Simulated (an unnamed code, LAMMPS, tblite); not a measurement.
**Wurtzite CdS, elastic constant C66**

Reference value: 16.3 GPa (measured, temperature not stated, not corrected to a static lattice; as tabulated in Oses et al. (2018), arXiv:1811.08464).

Problem. Put these levels in order of the elastic constant C66 that they give for wurtzite CdS, smallest first: B3LYP (VWN-RPA form) (unnamed code), GFN1-xTB (tblite), PBEsol (unnamed code), ionic model fan2014 (rigid ions, LAMMPS).

Solution. GFN1-xTB (9.9 GPa), ionic model fan2014 (14.6 GPa), PBEsol (16.7 GPa), B3LYP (VWN-RPA form) (18.8 GPa)

Unless a cell is named, each level is at its own relaxed cell (ionic model fan2014 24.49, GFN1-xTB 27.19, PBEsol 24.71, B3LYP (VWN-RPA form) 26.63 Å³/atom).

Differences against the reference: ionic model fan2014 -10.4 %, GFN1-xTB -39 %, PBEsol +2.5 %, B3LYP (VWN-RPA form) +15.3 %.

The measured value isn't corrected to a static lattice, so vibrations enter the comparison.  GFN1-xTB: the method was fitted mainly to molecules. GFN1-xTB: the run uses a supercell at the zone centre in place of a k mesh. Each level is taken at its own relaxed cell. K meshes differ between the levels. The unnamed code's density-functional and Hartree–Fock values are scalar-relativistic unless marked +SOC, with PAW data made under PBE.

Empirical potentials (ionic model fan2014) are fitted to chosen data, which need not cover the solid at hand: agreement can be built in, and what lay outside the fit can be far off.

Differences are worked out from the printed values.
